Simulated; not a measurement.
# CHBSi (triplet): one geometry, many settings at a displaced geometry (v2)

What do other methods and options give for CHBSi (triplet) at this geometry, and how long do they take?

Program: an electronic-structure code, Gaussian basis. Level of theory: the settings change from run to run. These are calculated values, not measurements.

18 further runs of the same task are left out: 5 that didn't finish, 13 set aside as unsound or not needed.

### 1 The geometry

The geometry is a PBE0/def2-TZVP stationary point (not a proven minimum) with its atoms shifted at random (size 0.100 Å).

4 atoms, charge 0, spin multiplicity 3.

Atoms are counted from 1 here; the program's logs count them from 0.

Bond lengths: B1–Si2 2.100 Å, B1–C3 1.393 Å, Si2–C3 1.726 Å, Si2–H4 1.463 Å. Angles: Si2–B1–C3 54.8°, B1–Si2–C3 41.2°, B1–Si2–H4 159.6°, C3–Si2–H4 120.8°, B1–C3–Si2 83.9°.

### 2 CCSD on ROHF/cc-pVDZ

The input, in.yaml:

```yaml
crystal:
  periodic: [false, false, false]
  atoms:
    - {symbol: B, position_ang: [0.109713, -0.539545, 1.304154]}
    - {symbol: Si, position_ang: [-0.055161, -0.126513, -0.748606]}
    - {symbol: C, position_ang: [0.021459, 0.733390, 0.746426]}
    - {symbol: H, position_ang: [0.104567, 0.573135, -2.023270]}
basis:
  gaussian: {orbitals: cc-pVDZ}
magnetization: {spin_polarized: false, initial_magnetization: 2}
correlation: {method: ccsd, electrons: outside_noble_gas, diis_vectors: 1}
scf: {lower_state_search: full}
output: {forces: true}
```

Launch:

```console
$ dft run in.yaml --threads 1 --pin off --events-out ev --progress --plain --max-ram 2393MiB
```

Log:

```text
Functional definition: HF
  name "HF"
  cite "Fock, Z. Phys. 61, 126 (1930) doi:10.1007/BF01340294"
  parent pbe
  exchange = exact_x
  correlation = 0
493 factors; integrals over basis functions are off by at most 1.1e-3 eV
mean field evaluation 1: about -9571.5278 eV, gradient 2.4e1 eV
mean field evaluation 2: about -9571.5324 eV, gradient 2.4e1 eV
mean field evaluation 4: about -9574.0140 eV, gradient 4.5e0 eV
mean field evaluation 8: about -9574.2300 eV, gradient 2.0e-1 eV
mean field evaluation 16: about -9571.5287 eV, gradient 2.4e1 eV
mean field evaluation 32: about -9478.7615 eV, gradient 1.8e2 eV
mean field evaluation 64: about -9572.1446 eV, gradient 3.6e0 eV
mean field evaluation 96: about -9572.1887 eV, gradient 1.2e0 eV
mean field evaluation 128: about -9572.1608 eV, gradient 1.2e0 eV
mean field evaluation 160: about -9567.2727 eV, gradient 3.3e0 eV
mean field evaluation 192: about -9571.8369 eV, gradient 2.1e-1 eV
mean field evaluation 224: about -9567.7868 eV, gradient 3.8e0 eV
mean field evaluation 256: about -9570.5485 eV, gradient 9.8e-4 eV
mean field evaluation 288: about -9572.1062 eV, gradient 8.5e-1 eV
mean field -9574.23368154 eV, -351.8465981481 hartree, gradient 4.2e-6 eV, S^2 2.000000; 9 other end points of the search recorded, 0 dependent functions left out
determinant -9574.23368154 eV, -351.8465981481 hartree, with singles and doubles -9582.25997801 eV, -352.1415591029 hartree
determinant -9572.13539483 eV, -351.7694875336 hartree, with singles and doubles -9579.81675028 eV, -352.0517721396 hartree
determinant -9571.83715413 eV, -351.7585273899 hartree, with singles and doubles -9580.12542517 eV, -352.0631157329 hartree
7 core orbitals not correlated: weight in the atoms' cores, before any rotation towards them, 1.000 or more for the frozen orbitals, at most 0.000 for the correlated occupied ones
reference -9574.23368154 eV, -351.8465981481 hartree; 7, 5 occupied and 37, 39 virtual orbitals, 493 factors
second order -7.31721118 eV of doubles, -0.14120977 eV of singles
cycle   1  -8.02634093 eV  change   -4.4e-5 eV  update   2.4e-3
cycle   2  -8.02736733 eV  change   -1.0e-3 eV  update   1.8e-3
cycle   3  -8.02633819 eV  change    1.0e-3 eV  update   8.3e-4
cycle   4  -8.02705747 eV  change   -7.2e-4 eV  update   4.3e-4
cycle   5  -8.02728073 eV  change   -2.2e-4 eV  update   2.5e-4
cycle   6  -8.02756701 eV  change   -2.9e-4 eV  update   1.6e-4
cycle   7  -8.02762939 eV  change   -6.2e-5 eV  update   1.0e-4
cycle   8  -8.02766807 eV  change   -3.9e-5 eV  update   7.5e-5
cycle   9  -8.02769757 eV  change   -2.9e-5 eV  update   5.4e-5
cycle  10  -8.02770581 eV  change   -8.2e-6 eV  update   3.9e-5
cycle  11  -8.02772082 eV  change   -1.5e-5 eV  update   2.6e-5
cycle  12  -8.02771791 eV  change    2.9e-6 eV  update   1.7e-5
cycle  13  -8.02772439 eV  change   -6.5e-6 eV  update   1.3e-5
cycle  14  -8.02772286 eV  change    1.5e-6 eV  update   9.5e-6
cycle  15  -8.02772716 eV  change   -4.3e-6 eV  update   6.9e-6
cycle  16  -8.02772576 eV  change    1.4e-6 eV  update   4.6e-6
cycle  17  -8.02772781 eV  change   -2.1e-6 eV  update   3.2e-6
cycle  18  -8.02772708 eV  change    7.2e-7 eV  update   2.3e-6
cycle  19  -8.02772812 eV  change   -1.0e-6 eV  update   1.8e-6
cycle  20  -8.02772772 eV  change    4.0e-7 eV  update   1.3e-6
cycle  21  -8.02772828 eV  change   -5.6e-7 eV  update   8.9e-7
cycle  22  -8.02772802 eV  change    2.6e-7 eV  update   6.0e-7
the calculation of the forces begins
Total energy: -9582.26140956 eV, -352.1416117114 hartree
Atom 0 at     0.109713    -0.539545     1.304154 Å, force     0.128771    -1.743858     1.240628 eV/Å
Atom 1 at    -0.055161    -0.126513    -0.748606 Å, force    -0.168876    -1.052611    -0.770682 eV/Å
Atom 2 at     0.021459     0.733390     0.746426 Å, force    -0.038742     2.292135     0.283623 eV/Å
Atom 3 at     0.104567     0.573135    -2.023270 Å, force     0.078847     0.504334    -0.753569 eV/Å
Dipole moment:    -0.005244    -0.156579    -0.318788 e Å
```

Run time: 12 s. Hardware: 1 thread of Arm Neoverse N1, shared host.

From the report: correlation -8.0277 eV; T1 0.035; largest double amplitude 0.06.

### 3 BCCD on UHF/STO-3G

The input, in.yaml:

```yaml
crystal:
  periodic: [false, false, false]
  atoms:
    - {symbol: B, position_ang: [0.109713, -0.539545, 1.304154]}
    - {symbol: Si, position_ang: [-0.055161, -0.126513, -0.748606]}
    - {symbol: C, position_ang: [0.021459, 0.733390, 0.746426]}
    - {symbol: H, position_ang: [0.104567, 0.573135, -2.023270]}
basis:
  gaussian: {orbitals: STO-3G}
magnetization: {spin_polarized: true, initial_magnetization: 2}
correlation: {method: bccd, electrons: outside_noble_gas, diis_vectors: 1}
scf: {lower_state_search: off}
```

Launched as before.

Log:

```text
Functional definition: HF
  name "HF"
  cite "Fock, Z. Phys. 61, 126 (1930) doi:10.1007/BF01340294"
  parent pbe
  exchange = exact_x
  correlation = 0
these checks for a lower state are left out or cut short: stability, starts, cluster_reference, orbital_swaps, neighbouring_geometries, increment
239 factors; integrals over basis functions are off by at most 1.1e-4 eV
mean field evaluation 1: about -9458.1487 eV, gradient 1.5e1 eV
mean field evaluation 2: about -9458.1782 eV, gradient 1.5e1 eV
mean field evaluation 4: about -9460.4036 eV, gradient 3.1e0 eV
mean field evaluation 8: about -9460.7765 eV, gradient 1.8e-1 eV
mean field -9460.77810753 eV, -347.6771827060 hartree, gradient 2.0e-6 eV, S^2 2.067874; 0 other end points of the search recorded, 0 dependent functions left out
7 core orbitals not correlated: weight in the atoms' cores, before any rotation towards them, 0.999 or more for the frozen orbitals, at most 0.000 for the correlated occupied ones
reference -9460.77810753 eV, -347.6771827060 hartree; 7, 5 occupied and 6, 8 virtual orbitals, 239 factors
second order -3.63697016 eV of doubles, -0.00000000 eV of singles
cycle   1  -3.98170211 eV  change   -3.4e-1 eV  update   9.6e-2
cycle   2  -4.27676465 eV  change   -3.0e-1 eV  update   4.7e-2
cycle   3  -4.32619066 eV  change   -4.9e-2 eV  update   2.9e-2
cycle   4  -4.36702614 eV  change   -4.1e-2 eV  update   1.8e-2
cycle   5  -4.37105373 eV  change   -4.0e-3 eV  update   1.3e-2
cycle   6  -4.38483277 eV  change   -1.4e-2 eV  update   9.5e-3
cycle   7  -4.38662858 eV  change   -1.8e-3 eV  update   7.1e-3
cycle   8  -4.39212772 eV  change   -5.5e-3 eV  update   5.0e-3
cycle   9  -4.39095621 eV  change    1.2e-3 eV  update   3.8e-3
cycle  10  -4.39277976 eV  change   -1.8e-3 eV  update   2.9e-3
cycle  11  -4.39199887 eV  change    7.8e-4 eV  update   2.3e-3
cycle  12  -4.39303251 eV  change   -1.0e-3 eV  update   1.8e-3
cycle  13  -4.39229224 eV  change    7.4e-4 eV  update   1.3e-3
cycle  14  -4.39275425 eV  change   -4.6e-4 eV  update   1.0e-3
cycle  15  -4.39235728 eV  change    4.0e-4 eV  update   8.3e-4
cycle  16  -4.39259535 eV  change   -2.4e-4 eV  update   6.6e-4
cycle  17  -4.39229002 eV  change    3.1e-4 eV  update   5.2e-4
cycle  18  -4.39246007 eV  change   -1.7e-4 eV  update   3.9e-4
cycle  19  -4.39229316 eV  change    1.7e-4 eV  update   3.1e-4
cycle  20  -4.39237444 eV  change   -8.1e-5 eV  update   2.5e-4
cycle  21  -4.39226900 eV  change    1.1e-4 eV  update   2.0e-4
cycle  22  -4.39232969 eV  change   -6.1e-5 eV  update   1.6e-4
cycle  23  -4.39225733 eV  change    7.2e-5 eV  update   1.2e-4
cycle  24  -4.39229392 eV  change   -3.7e-5 eV  update   9.6e-5
cycle  25  -4.39225662 eV  change    3.7e-5 eV  update   7.8e-5
cycle  26  -4.39227722 eV  change   -2.1e-5 eV  update   6.3e-5
cycle  27  -4.39224838 eV  change    2.9e-5 eV  update   5.0e-5
cycle  28  -4.39226506 eV  change   -1.7e-5 eV  update   3.8e-5
cycle  29  -4.39224920 eV  change    1.6e-5 eV  update   3.0e-5
cycle  30  -4.39225723 eV  change   -8.0e-6 eV  update   2.5e-5
cycle  31  -4.39224751 eV  change    9.7e-6 eV  update   2.0e-5
cycle  32  -4.39225340 eV  change   -5.9e-6 eV  update   1.6e-5
cycle  33  -4.39224646 eV  change    6.9e-6 eV  update   1.2e-5
cycle  34  -4.39225032 eV  change   -3.9e-6 eV  update   9.5e-6
Total energy: -9465.17035785 eV, -347.8385949281 hartree
Checks for a lower state left out: stability, starts, cluster_reference, orbital_swaps, neighbouring_geometries, increment
```

Run time: 0.4 s. Hardware: 1 thread of Arm Neoverse N1, shared host.

From the report: ⟨S²⟩ of the determinant 2.068 (pure triplet: 2.00); correlation -4.3923 eV; largest double amplitude 0.10.

### 4 CCSD(T)/def2-SVP

The input, in.yaml:

```yaml
crystal:
  periodic: [false, false, false]
  atoms:
    - {symbol: B, position_ang: [0.109713, -0.539545, 1.304154]}
    - {symbol: Si, position_ang: [-0.055161, -0.126513, -0.748606]}
    - {symbol: C, position_ang: [0.021459, 0.733390, 0.746426]}
    - {symbol: H, position_ang: [0.104567, 0.573135, -2.023270]}
basis:
  gaussian: {orbitals: def2-SVP}
magnetization: {spin_polarized: false, initial_magnetization: 2}
hamiltonian: {xc: {name: PBE}}
correlation: {method: ccsd_t, electrons: valence}
```

Same command.

Log:

```text
Functional definition: PBE
  name "PBE"
  cite "Perdew, Burke & Ernzerhof, Phys. Rev. Lett. 77, 3865 (1996) doi:10.1103/PhysRevLett.77.3865"
  parent pbe
  parameter kappa = 0.804
  parameter beta = 0.06672455060314922
  exchange = pbe_x(kappa = kappa, mu = beta*pi^2/3)
  correlation = pbe_c(beta = beta)
508 factors; integrals over basis functions are off by at most 1.1e-3 eV
mean field evaluation 1: about -9577.7879 eV, gradient 6.2e1 eV
mean field evaluation 2: about -9577.7830 eV, gradient 6.2e1 eV
mean field evaluation 4: about -9584.6266 eV, gradient 3.3e1 eV
mean field evaluation 8: about -9590.3647 eV, gradient 6.0e-1 eV
mean field evaluation 16: about -9590.3643 eV, gradient 9.3e-4 eV
mean field evaluation 32: about -9559.2174 eV, gradient 2.8e1 eV
mean field -9590.36426382 eV, -352.4393861132 hartree, gradient 6.8e-6 eV, S^2 2.000000; 0 other end points of the search recorded, 0 dependent functions left out
mean field evaluation 64: about -9570.5930 eV, gradient 2.9e-4 eV
7 core orbitals not correlated: weight in the atoms' cores, before any rotation towards them, 1.000 or more for the frozen orbitals, at most 0.000 for the correlated occupied ones
reference -9569.56052521 eV, -351.6748628204 hartree; 7, 5 occupied and 37, 39 virtual orbitals, 508 factors
second order -7.98798092 eV of doubles, -0.54750741 eV of singles
cycle   1  -8.07474758 eV  change    4.6e-1 eV  update   1.1e-1
cycle   2  -8.43890129 eV  change   -3.6e-1 eV  update   3.9e-2
cycle   3  -8.52344717 eV  change   -8.5e-2 eV  update   1.5e-2
cycle   4  -8.52783585 eV  change   -4.4e-3 eV  update   5.5e-3
cycle   5  -8.52986751 eV  change   -2.0e-3 eV  update   3.0e-3
cycle   6  -8.52897700 eV  change    8.9e-4 eV  update   1.2e-3
cycle   7  -8.52930638 eV  change   -3.3e-4 eV  update   5.4e-4
cycle   8  -8.52945789 eV  change   -1.5e-4 eV  update   3.0e-4
cycle   9  -8.52935702 eV  change    1.0e-4 eV  update   1.6e-4
cycle  10  -8.52937439 eV  change   -1.7e-5 eV  update   8.4e-5
cycle  11  -8.52939943 eV  change   -2.5e-5 eV  update   4.3e-5
cycle  12  -8.52937431 eV  change    2.5e-5 eV  update   2.2e-5
cycle  13  -8.52939084 eV  change   -1.7e-5 eV  update   9.9e-6
cycle  14  -8.52938335 eV  change    7.5e-6 eV  update   5.1e-6
perturbative correction -0.54366423 eV, -0.0199792919 hartree
Total energy: -9578.63357279 eV, -352.0082911689 hartree
```

Run time: 5.5 s. Hardware: 1 thread of Arm Neoverse N1, shared host.

From the report: correlation -9.0730 eV; T1 0.026; largest double amplitude 0.06. The orbitals are Kohn-Sham ones, so correlation energy and T1 don't compare with those on Hartree-Fock orbitals.

### 5 MP2 on UHF/cc-pVDZ

in.yaml, as its differences from that of step 4:

```diff
@@ -8,5 +8,4 @@
 basis:
-  gaussian: {orbitals: def2-SVP}
-magnetization: {spin_polarized: false, initial_magnetization: 2}
-hamiltonian: {xc: {name: PBE}}
-correlation: {method: ccsd_t, electrons: valence}
+  gaussian: {orbitals: cc-pVDZ}
+magnetization: {spin_polarized: true, initial_magnetization: 2}
+correlation: {method: mp2, electrons: all}
```

Same command.

Log:

```text
Functional definition: HF
  name "HF"
  cite "Fock, Z. Phys. 61, 126 (1930) doi:10.1007/BF01340294"
  parent pbe
  exchange = exact_x
  correlation = 0
493 factors; integrals over basis functions are off by at most 1.1e-3 eV
mean field evaluation 1: about -9571.4903 eV, gradient 2.0e1 eV
mean field evaluation 2: about -9571.4949 eV, gradient 2.0e1 eV
mean field evaluation 4: about -9574.3170 eV, gradient 3.3e0 eV
mean field evaluation 8: about -9574.6202 eV, gradient 1.9e-1 eV
mean field -9574.62305797 eV, -351.8609074677 hartree, gradient 2.3e-6 eV, S^2 2.102449; 0 other end points of the search recorded, 0 dependent functions left out
reference -9574.62305797 eV, -351.8609074677 hartree; 14, 12 occupied and 37, 39 virtual orbitals, 493 factors
second order -7.09665144 eV of doubles, -0.00000000 eV of singles
Total energy: -9581.71970940 eV, -352.1217045977 hartree
```

It took 0.79 s on 1 thread of Arm Neoverse N1, shared host.

From the report: ⟨S²⟩ of the determinant 2.102 (pure triplet: 2.00).

### 6 CCSDT on UHF/6-31G

in.yaml, as its differences from that of step 5:

```diff
@@ -8,4 +8,5 @@
 basis:
-  gaussian: {orbitals: cc-pVDZ}
+  gaussian: {orbitals: 6-31G}
 magnetization: {spin_polarized: true, initial_magnetization: 2}
-correlation: {method: mp2, electrons: all}
+correlation: {method: ccsdt, electrons: outside_noble_gas}
+scf: {omitted_lower_state_checks: [cluster_reference]}
```

Same command.

Log:

```text
Functional definition: HF
  name "HF"
  cite "Fock, Z. Phys. 61, 126 (1930) doi:10.1007/BF01340294"
  parent pbe
  exchange = exact_x
  correlation = 0
these checks for a lower state are left out or cut short: cluster_reference
742 factors; integrals over basis functions are off by at most 1.6e-7 eV
mean field evaluation 1: about -9569.2223 eV, gradient 1.8e1 eV
mean field evaluation 2: about -9569.2294 eV, gradient 1.8e1 eV
mean field evaluation 4: about -9571.6830 eV, gradient 3.0e0 eV
mean field evaluation 8: about -9571.9732 eV, gradient 1.8e-1 eV
mean field evaluation 16: about -9571.9764 eV, gradient 2.9e-6 eV
mean field -9571.97641633 eV, -351.7636451814 hartree, gradient 2.9e-6 eV, S^2 2.084567; 0 other end points of the search recorded, 0 dependent functions left out
7 core orbitals not correlated: weight in the atoms' cores, before any rotation towards them, 1.000 or more for the frozen orbitals, at most 0.000 for the correlated occupied ones
reference -9571.97641633 eV, -351.7636451814 hartree; 7, 5 occupied and 19, 21 virtual orbitals, 742 factors
second order -4.52586740 eV of doubles, -0.00000000 eV of singles
cycle   1  -4.78692632 eV  change   -2.6e-1 eV  update   1.1e-1
cycle   2  -5.25371512 eV  change   -4.7e-1 eV  update   5.9e-2
cycle   3  -5.59710942 eV  change   -3.4e-1 eV  update   4.0e-2
cycle   4  -5.59655527 eV  change    5.5e-4 eV  update   1.8e-2
cycle   5  -5.60802120 eV  change   -1.1e-2 eV  update   1.1e-2
cycle   6  -5.62638857 eV  change   -1.8e-2 eV  update   5.8e-3
cycle   7  -5.62636118 eV  change    2.7e-5 eV  update   3.2e-3
cycle   8  -5.62510527 eV  change    1.3e-3 eV  update   2.0e-3
cycle   9  -5.62722208 eV  change   -2.1e-3 eV  update   1.2e-3
cycle  10  -5.62690739 eV  change    3.1e-4 eV  update   7.1e-4
cycle  11  -5.62706458 eV  change   -1.6e-4 eV  update   4.3e-4
cycle  12  -5.62707718 eV  change   -1.3e-5 eV  update   2.3e-4
cycle  13  -5.62710217 eV  change   -2.5e-5 eV  update   1.4e-4
cycle  14  -5.62727535 eV  change   -1.7e-4 eV  update   7.6e-5
cycle  15  -5.62731491 eV  change   -4.0e-5 eV  update   4.1e-5
cycle  16  -5.62732190 eV  change   -7.0e-6 eV  update   2.6e-5
cycle  17  -5.62730366 eV  change    1.8e-5 eV  update   1.4e-5
cycle  18  -5.62729470 eV  change    9.0e-6 eV  update   8.5e-6
cycle  19  -5.62729231 eV  change    2.4e-6 eV  update   5.5e-6
cycle  20  -5.62729518 eV  change   -2.9e-6 eV  update   3.3e-6
cycle  21  -5.62729846 eV  change   -3.3e-6 eV  update   2.1e-6
cycle  22  -5.62729864 eV  change   -1.8e-7 eV  update   1.4e-6
cycle  23  -5.62729839 eV  change    2.5e-7 eV  update   8.8e-7
cycle  24  -5.62729766 eV  change    7.3e-7 eV  update   5.7e-7
Total energy: -9577.60371399 eV, -351.9704445560 hartree
Checks for a lower state left out: cluster_reference
```

It took 13 s on 1 thread of Arm Neoverse N1, shared host.

From the report: ⟨S²⟩ of the determinant 2.085 (pure triplet: 2.00); correlation -5.6273 eV; T1 0.041; largest double amplitude 0.07.

### 7 CCSD on UHF/cc-pVDZ

in.yaml, as its differences from that of step 6:

```diff
@@ -8,5 +8,4 @@
 basis:
-  gaussian: {orbitals: 6-31G}
+  gaussian: {orbitals: cc-pVDZ, point_charges: [{charge: -0.50, position_ang: [2.757, 0.934, 0.582]}]}
 magnetization: {spin_polarized: true, initial_magnetization: 2}
-correlation: {method: ccsdt, electrons: outside_noble_gas}
-scf: {omitted_lower_state_checks: [cluster_reference]}
+correlation: {method: ccsd, electrons: valence}
```

Launched as before.

Log:

```text
Functional definition: HF
  name "HF"
  cite "Fock, Z. Phys. 61, 126 (1930) doi:10.1007/BF01340294"
  parent pbe
  exchange = exact_x
  correlation = 0
493 factors; integrals over basis functions are off by at most 1.1e-3 eV
mean field evaluation 1: about -9571.7871 eV, gradient 1.8e1 eV
mean field evaluation 2: about -9571.7917 eV, gradient 1.8e1 eV
mean field evaluation 4: about -9574.2957 eV, gradient 3.3e0 eV
mean field evaluation 8: about -9574.6063 eV, gradient 2.0e-1 eV
mean field evaluation 16: about -9571.7880 eV, gradient 1.8e1 eV
mean field evaluation 32: about -9572.5801 eV, gradient 2.4e-1 eV
mean field evaluation 64: about -9572.1037 eV, gradient 1.1e0 eV
mean field -9574.60908904 eV, -351.8603941192 hartree, gradient 1.9e-6 eV, S^2 2.108574; 1 other end points of the search recorded, 0 dependent functions left out
determinant -9574.60908904 eV, -351.8603941192 hartree, with singles and doubles -9582.28842576 eV, -352.1426045382 hartree
determinant -9572.60456403 eV, -351.7867291835 hartree, with singles and doubles -9579.99942603 eV, -352.0584853498 hartree
7 core orbitals not correlated: weight in the atoms' cores, before any rotation towards them, 1.000 or more for the frozen orbitals, at most 0.000 for the correlated occupied ones
reference -9574.60908904 eV, -351.8603941192 hartree; 7, 5 occupied and 37, 39 virtual orbitals, 493 factors
second order -6.80922655 eV of doubles, -0.00000000 eV of singles
cycle   1  -7.67938614 eV  change   -4.9e-5 eV  update   3.1e-3
cycle   2  -7.68125364 eV  change   -1.9e-3 eV  update   2.3e-3
cycle   3  -7.68148258 eV  change   -2.3e-4 eV  update   1.4e-3
cycle   4  -7.68171763 eV  change   -2.4e-4 eV  update   5.5e-4
cycle   5  -7.68273605 eV  change   -1.0e-3 eV  update   2.2e-4
cycle   6  -7.68308466 eV  change   -3.5e-4 eV  update   1.2e-4
cycle   7  -7.68297012 eV  change    1.1e-4 eV  update   7.1e-5
cycle   8  -7.68292014 eV  change    5.0e-5 eV  update   3.3e-5
cycle   9  -7.68291462 eV  change    5.5e-6 eV  update   1.7e-5
cycle  10  -7.68291872 eV  change   -4.1e-6 eV  update   6.4e-6
Total energy: -9582.29200777 eV, -352.1427361746 hartree
```

It took 4.5 s on 1 thread of Arm Neoverse N1, shared host.

From the report: ⟨S²⟩ of the determinant 2.109 (pure triplet: 2.00); correlation -7.6829 eV; T1 0.038; largest double amplitude 0.06.

[end of part 1 of 2]
